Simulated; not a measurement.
# AlP (triplet): the correlation ladder at distance Al1–P2 = 6.090 Å, 6-31G, part 2 of 2

Gaussian basis; 6-31G, core rule «outside noble gas», up to 10 orbitals frozen. The steps go on from the part before.

### 11 CCSDTQ on UHF

File in.yaml:

```yaml
crystal:
  periodic: [false, false, false]
  atoms:
    - {symbol: Al, position_ang: [0.000000, 0.000000, 0.000000]}
    - {symbol: P, position_ang: [0.000000, 0.000000, 6.090000]}
basis:
  gaussian: {orbitals: 6-31G}
magnetization: {spin_polarized: true, initial_magnetization: 2}
correlation: {method: ccsdtq, electrons: outside_noble_gas}
```

Run with:

```
dft run in.yaml --threads 1 --pin off --events-out ev --progress --plain --max-ram 2393MiB
```

The program printed, cut to the lines that bear on the results:

```text
Functional definition: HF
  name "HF"
  cite "Fock, Z. Phys. 61, 126 (1930) doi:10.1007/BF01340294"
  parent pbe
[...]
470 factors; integrals over basis functions are off by at most 7.8e-8 eV
[...]
mean field -15851.80964717 eV, -582.5432597910 hartree, gradient 2.7e-6 eV, S^2 2.998627; 28 other end points of the search recorded, 0 dependent functions left out
determinant -15851.80964717 eV, -582.5432597910 hartree, with singles and doubles -15853.03726363 eV, -582.5883738637 hartree
determinant -15851.80849896 eV, -582.5432175950 hartree, with singles and doubles -15853.03477424 eV, -582.5882823805 hartree
determinant -15850.52945805 eV, -582.4962137088 hartree, with singles and doubles -15849.61320776 eV, -582.4625421314 hartree
determinant -15850.52753182 eV, -582.4961429210 hartree, with singles and doubles -15850.27282478 eV, -582.4867826099 hartree
[...]
determinant -15849.24854806 eV, -582.4491411348 hartree, with singles and doubles -15851.04219726 eV, -582.5150565268 hartree
determinant -15851.80964717 eV, -582.5432597910 hartree, with singles and doubles -15853.03763373 eV, -582.5883874646 hartree
determinant -15851.80849896 eV, -582.5432175950 hartree, with singles and doubles -15853.03501889 eV, -582.5882913712 hartree
determinant -15848.65181856 eV, -582.4272117300 hartree, with singles and doubles -15851.65244248 eV, -582.5374826253 hartree
10 core orbitals not correlated: weight in the atoms' cores, before any rotation towards them, 1.000 or more for the frozen orbitals, at most 0.000 for the correlated occupied ones
reference -15851.80964717 eV, -582.5432597910 hartree; 5, 3 occupied and 11, 13 virtual orbitals, 470 factors
second order -0.77372702 eV of doubles, -0.00000000 eV of singles
cycle   1  -1.04912643 eV  change   -2.8e-1 eV  update   6.1e-2
[...]
cycle  97  -1.23765530 eV  change   1.5e-11 eV  update   2.2e-7
Total energy: -15853.04730247 eV, -582.5887427845 hartree
```

Run time: 75 s. Hardware: 1 thread of Arm Neoverse V1, shared host.

From the report: ⟨S²⟩ of the determinant 2.999 (pure triplet: 2.00); correlation -1.2377 eV; T1 0.010; largest double amplitude 0.30. The determinant is far from a pure spin state, so its energy mixes those of several spin states (harmless only where they are near-degenerate, as at dissociation).

### 12 CASSCF and MRCISD+Q, 4 electrons in 4 orbitals

File in.yaml:

```yaml
crystal:
  periodic: [false, false, false]
  atoms:
    - {symbol: Al, position_ang: [0.000000, 0.000000, 0.000000]}
    - {symbol: P, position_ang: [0.000000, 0.000000, 6.090000]}
basis:
  gaussian: {orbitals: 6-31G}
magnetization: {spin_polarized: false, initial_magnetization: 2}
correlation: {method: fic_mrcisd_q, electrons: outside_noble_gas, active_space: {window: {electrons: 4, orbitals: 4}}}
```

The command is unchanged.

The program printed, cut to the lines that bear on the results:

```text
Functional definition: HF
  name "HF"
  cite "Fock, Z. Phys. 61, 126 (1930) doi:10.1007/BF01340294"
  parent pbe
[...]
278 factors; integrals over basis functions are off by at most 3.4e-4 eV
[...]
mean field -15849.28615413 eV, -582.4505231323 hartree, gradient 2.9e-6 eV, S^2 2.000000; 30 other end points of the search recorded, 0 dependent functions left out
reference -15849.28615413 eV, -582.4505231323 hartree; 15, 13 occupied and 11, 13 virtual orbitals, 278 factors
state -15851.80838113 eV, -582.5432132648 hartree
contracted CI cycle   1: correlation 0.00000000 eV, 0.0000000000 hartree, residual 5.46e0 eV
contracted CI cycle   2: correlation -1.16915885 eV, -0.0429657953 hartree, residual 8.45e-1 eV
contracted CI cycle   3: correlation -1.19855869 eV, -0.0440462196 hartree, residual 1.36e-1 eV
contracted CI cycle   4: correlation -1.19941922 eV, -0.0440778435 hartree, residual 3.11e-2 eV
contracted CI cycle   5: correlation -1.19945337 eV, -0.0440790985 hartree, residual 7.69e-3 eV
contracted CI cycle   6: correlation -1.19945560 eV, -0.0440791803 hartree, residual 2.45e-3 eV
contracted CI cycle   7: correlation -1.19945589 eV, -0.0440791909 hartree, residual 8.10e-4 eV
state -15851.80838113 eV, -582.5432132648 hartree; corrected -15853.07942007 eV, -582.5899230843 hartree
Total energy: -15853.07942007 eV, -582.5899230843 hartree
```

Run time: 3.3 s. Hardware: 1 thread of Arm Neoverse V1, shared host.

From the report: 10 determinants; active occupations 1.06, 1.00, 1.00, 0.94.

### 13 CASSCF and NEVPT2, 4 electrons in 4 orbitals

in.yaml: that of step 12 with these lines changed.

```diff
@@ -8,2 +8,2 @@
 magnetization: {spin_polarized: false, initial_magnetization: 2}
-correlation: {method: fic_mrcisd_q, electrons: outside_noble_gas, active_space: {window: {electrons: 4, orbitals: 4}}}
+correlation: {method: sc_nevpt2, electrons: outside_noble_gas, active_space: {window: {electrons: 4, orbitals: 4}}}
```

The command is unchanged.

The program printed, cut to the lines that bear on the results:

```text
Functional definition: HF
  name "HF"
  cite "Fock, Z. Phys. 61, 126 (1930) doi:10.1007/BF01340294"
  parent pbe
[...]
278 factors; integrals over basis functions are off by at most 3.4e-4 eV
[...]
mean field -15849.28615413 eV, -582.4505231323 hartree, gradient 2.9e-6 eV, S^2 2.000000; 30 other end points of the search recorded, 0 dependent functions left out
reference -15849.28615413 eV, -582.4505231323 hartree; 15, 13 occupied and 11, 13 virtual orbitals, 278 factors
state -15851.80838113 eV, -582.5432132648 hartree
state -15851.80838113 eV, -582.5432132648 hartree; corrected -15852.56550321 eV, -582.5710369882 hartree
Total energy: -15852.56550321 eV, -582.5710369882 hartree
```

Run time: 3.4 s. Hardware: 1 thread of Arm Neoverse V1, shared host.

From the report: 10 determinants; active occupations 1.06, 1.00, 1.00, 0.94.

### 14 CASSCF and MRCISD+Q, 8 electrons in 8 orbitals

File in.yaml:

```yaml
crystal:
  periodic: [false, false, false]
  atoms:
    - {symbol: Al, position_ang: [0.000000, 0.000000, 0.000000]}
    - {symbol: P, position_ang: [0.000000, 0.000000, 6.090000]}
basis:
  gaussian: {orbitals: 6-31G}
magnetization: {spin_polarized: false, initial_magnetization: 2}
correlation: {method: fic_mrcisd_q, electrons: outside_noble_gas, active_space: {window: {electrons: 8, orbitals: 8}, shells: [{species: Al, l: s, shell: 3}, {species: Al, l: p, shell: 3}, {species: P, l: s, shell: 3}, {species: P, l: p, shell: 3}]}}
```

Launched as before.

The program printed, cut to the lines that bear on the results:

```text
Functional definition: HF
  name "HF"
  cite "Fock, Z. Phys. 61, 126 (1930) doi:10.1007/BF01340294"
  parent pbe
[...]
470 factors; integrals over basis functions are off by at most 7.8e-8 eV
[...]
mean field -15849.28616556 eV, -582.4505235523 hartree, gradient 2.5e-6 eV, S^2 2.000000; 30 other end points of the search recorded, 0 dependent functions left out
reference -15849.28616556 eV, -582.4505235523 hartree; 15, 13 occupied and 11, 13 virtual orbitals, 470 factors
state -15852.45909750 eV, -582.5671266502 hartree
contracted CI cycle   1: correlation 0.00000000 eV, 0.0000000000 hartree, residual 4.39e0 eV
contracted CI cycle   2: correlation -0.56259351 eV, -0.0206749300 hartree, residual 6.33e-1 eV
contracted CI cycle   3: correlation -0.57631960 eV, -0.0211793546 hartree, residual 1.18e-1 eV
contracted CI cycle   4: correlation -0.57685760 eV, -0.0211991259 hartree, residual 3.29e-2 eV
contracted CI cycle   5: correlation -0.57689619 eV, -0.0212005440 hartree, residual 7.34e-3 eV
contracted CI cycle   6: correlation -0.57689817 eV, -0.0212006166 hartree, residual 1.12e-3 eV
state -15852.45909750 eV, -582.5671266502 hartree; corrected -15853.04695402 eV, -582.5887299792 hartree
Total energy: -15853.04695402 eV, -582.5887299792 hartree
Checks for a lower state left out: starts, orbital_swaps
```

Run time: 6.5 s. Hardware: 1 thread of Arm Neoverse V1, shared host.

From the report: 1,184 determinants; active occupations 2.00, 1.91, 1.06, 1.00, 1.00, 0.94, 0.04, 0.04.

### 15 CASSCF and NEVPT2, 8 electrons in 8 orbitals

File in.yaml:

```yaml
crystal:
  periodic: [false, false, false]
  atoms:
    - {symbol: Al, position_ang: [0.000000, 0.000000, 0.000000]}
    - {symbol: P, position_ang: [0.000000, 0.000000, 6.090000]}
basis:
  gaussian: {orbitals: 6-31G}
magnetization: {spin_polarized: false, initial_magnetization: 2}
correlation: {method: sc_nevpt2, electrons: outside_noble_gas, active_space: {window: {electrons: 8, orbitals: 8}, shells: [{species: Al, l: s, shell: 3}, {species: Al, l: p, shell: 3}, {species: P, l: s, shell: 3}, {species: P, l: p, shell: 3}]}}
```

Same command.

The program printed, cut to the lines that bear on the results:

```text
Functional definition: HF
  name "HF"
  cite "Fock, Z. Phys. 61, 126 (1930) doi:10.1007/BF01340294"
  parent pbe
[...]
470 factors; integrals over basis functions are off by at most 7.8e-8 eV
[...]
mean field -15849.28616556 eV, -582.4505235523 hartree, gradient 2.5e-6 eV, S^2 2.000000; 30 other end points of the search recorded, 0 dependent functions left out
reference -15849.28616556 eV, -582.4505235523 hartree; 15, 13 occupied and 11, 13 virtual orbitals, 470 factors
state -15852.45909750 eV, -582.5671266502 hartree
state -15852.45909750 eV, -582.5671266502 hartree; corrected -15852.81990161 eV, -582.5803859568 hartree
Total energy: -15852.81990161 eV, -582.5803859568 hartree
Checks for a lower state left out: starts, orbital_swaps
```

It took 4.8 s on 1 thread of Arm Neoverse V1, shared host.

From the report: 1,184 determinants; active occupations 2.00, 1.91, 1.06, 1.00, 1.00, 0.94, 0.04, 0.04.

### 16 Full CI

File in.yaml:

```yaml
crystal:
  periodic: [false, false, false]
  atoms:
    - {symbol: Al, position_ang: [0.000000, 0.000000, 0.000000]}
    - {symbol: P, position_ang: [0.000000, 0.000000, 6.090000]}
basis:
  gaussian: {orbitals: 6-31G}
magnetization: {spin_polarized: false, initial_magnetization: 2}
correlation: {method: fci, electrons: outside_noble_gas}
```

Same command.

The program printed, cut to the lines that bear on the results:

```text
Functional definition: HF
  name "HF"
  cite "Fock, Z. Phys. 61, 126 (1930) doi:10.1007/BF01340294"
  parent pbe
[...]
470 factors; integrals over basis functions are off by at most 7.8e-8 eV
[...]
mean field -15849.28616556 eV, -582.4505235523 hartree, gradient 2.5e-6 eV, S^2 2.000000; 30 other end points of the search recorded, 0 dependent functions left out
[...]
determinant -15849.28616556 eV, -582.4505235523 hartree, with singles and doubles -15851.00404104 eV, -582.5136543118 hartree
determinant -15849.27746351 eV, -582.4502037578 hartree, with singles and doubles -15851.03914780 eV, -582.5149444612 hartree
determinant -15849.27455879 eV, -582.4500970112 hartree, with singles and doubles -15851.03869284 eV, -582.5149277419 hartree
determinant -15849.26736341 eV, -582.4498325862 hartree, with singles and doubles -15851.05359278 eV, -582.5154753048 hartree
[...]
determinant -15849.24624578 eV, -582.4490565275 hartree, with singles and doubles -15851.04254440 eV, -582.5150692840 hartree
determinant -15848.68056606 eV, -582.4282681811 hartree, with singles and doubles -15852.05591399 eV, -582.5523099296 hartree
determinant -15848.68056606 eV, -582.4282681811 hartree, with singles and doubles -15853.03047278 eV, -582.5881243046 hartree
unrestricted determinant -15851.80964716 eV, -582.5432597907 hartree, S^2 2.9986
10 core orbitals not correlated: weight in the atoms' cores, before any rotation towards them, 1.000 or more for the frozen orbitals, at most 0.000 for the correlated occupied ones
reference -15849.28616556 eV, -582.4505235523 hartree; 5, 3 occupied and 11, 13 virtual orbitals, 470 factors
state -15853.04542784 eV, -582.5886738930 hartree
10 core orbitals not correlated: weight in the atoms' cores, before any rotation towards them, 1.000 or more for the frozen orbitals, at most 0.000 for the correlated occupied ones
state -15853.04713997 eV, -582.5887368127 hartree
Total energy: -15853.04713997 eV, -582.5887368127 hartree
```

Wall time 25 s (1 thread of Arm Neoverse V1, shared host).

From the report: 827,648 determinants, symmetry A2.

### 17 Natural occupations

Natural occupations of the FCI state about the gap (report; correlated orbitals 1 to 10): 1.986, 1.906, 1.068, 0.997, 0.997, 0.927, 0.041, 0.041, 0.007, 0.007. The count of effectively unpaired electrons, Σ n²(2 − n)², is 4.03; a single determinant of this spin has 2.

### 18 Misses and costs

The yardstick is full CI for this spin, exact in this basis with these frozen cores. Rows without a time come out of other runs: HF, MP2 and CCSD of CCSD(T), CCSDT of CCSDT(Q), CASSCF and MRCISD of the multireference runs. The times of RCCSD(T), UCCSD(T) include forces.

Differences are taken before rounding.

```csv
method,energy from the lowest RHF (meV),from FCI (meV),time
UHF,-2523.5,+1237.5,
RMP2,-1797.7,+1963.3,
UMP2,-3297.2,+463.8,
CISD,-2676.2,+1084.8,2.5 s
RCCSD,-3744.2,+16.8,
UCCSD,-3751.5,+9.5,
RCCSD(T),-3749.0,+12.0,4.6 s
UCCSD(T),-3757.3,+3.7,3.9 s
BCCD(T),-3756.8,+4.2,6.5 s
RCCSDT,-3758.5,+2.4,
UCCSDT,-3760.6,+0.4,
CISDTQ,-3740.2,+20.8,5.5 s
RCCSDT(Q),-3755.7,+5.3,13 s
UCCSDT(Q),-3760.7,+0.3,9.5 s
RCCSDTQ,-3760.9,+0.1,85 s
UCCSDTQ,-3761.1,-0.2,75 s
CASSCF pair,-2522.2,+1238.8,
NEVPT2 pair,-3279.3,+481.6,3.4 s
MRCISD pair,-3721.7,+39.3,
MRCISD+Q pair,-3793.3,-32.3,3.3 s
CASSCF valence,-3172.9,+588.0,
NEVPT2 valence,-3533.7,+227.2,4.8 s
MRCISD valence,-3749.8,+11.1,
MRCISD+Q valence,-3760.8,+0.2,6.5 s
FCI,-3761.0,0,25 s
```

Among the levels timed on like hardware and quicker than the yardstick, those that no quicker one beats, quickest first: CISD (2.5 s, +1084.8 meV); MRCISD+Q pair (3.3 s, -32.3 meV); UCCSD(T) (3.9 s, +3.7 meV); MRCISD+Q valence (6.5 s, +0.2 meV).

Left out of the table: RHF (another determinant or state than the rows shown).

The program flags RCCSD(T), BCCD(T), RCCSDT(Q), RCCSDTQ as in doubt (see the logs), so those rows may rest on another solution; read them beside their warnings.

### 19 Results

The summary covers parts 1 to 2.

```
                         quantity                                                                                                                                                                    value
         FCI below the RHF energy                                                                                                                                                               -3.7610 eV
                    RMP2 from FCI                                                                                                                                                              +1963.3 meV
                    UMP2 from FCI                                                                                                                                                               +463.8 meV
                   RCCSD from FCI                                                                                                                                                                +16.8 meV
                RCCSD(T) from FCI                                                                                                                                                                +12.0 meV
                UCCSD(T) from FCI                                                                                                                                                                 +3.7 meV
               RCCSDT(Q) from FCI                                                                                                                                                                 +5.3 meV
               UCCSDT(Q) from FCI                                                                                                                                                                 +0.3 meV
             NEVPT2 pair from FCI                                                                                                                                                               +481.6 meV
           MRCISD+Q pair from FCI                                                                                                                                                                -32.3 meV
          NEVPT2 valence from FCI                                                                                                                                                               +227.2 meV
levels within 1 kcal/mol (43 meV)  RCCSD, UCCSD, RCCSD(T), UCCSD(T), BCCD(T), RCCSDT, UCCSDT, CISDTQ, RCCSDT(Q), UCCSDT(Q), RCCSDTQ, UCCSDTQ, MRCISD pair, MRCISD+Q pair, MRCISD valence, MRCISD+Q valence
                    T1 diagnostic                                                                                                                                                                    0.404
   effectively unpaired electrons                                                                                                                                                                     4.03
```

**Reading.** RCCSD(T) lands +12.0 meV from the yardstick (0.3 % of the correlation energy). MRCISD+Q pair falls below full CI: the +Q correction isn't variational, and the cores differ from full CI's. The occupations show strong static correlation (4.0 unpaired electrons where one determinant has 2). Coupled cluster on one determinant still stays close here. Of the multireference levels listed MRCISD+Q valence comes nearest in total energy (+0.2 meV), which doesn't show that its space is the better one. Coupled cluster took another determinant than the lowest Hartree-Fock one. These misses are within one basis, not against nature; the frozen cores of restricted and unrestricted runs differ, which can shift their rows.

MRCISD+Q valence reaches 0.2 meV from the reference in 6.5 s, where FCI took 25 s; the quickest level in the cost chart, CISD, takes 2.5 s and misses by 1084.8 meV.
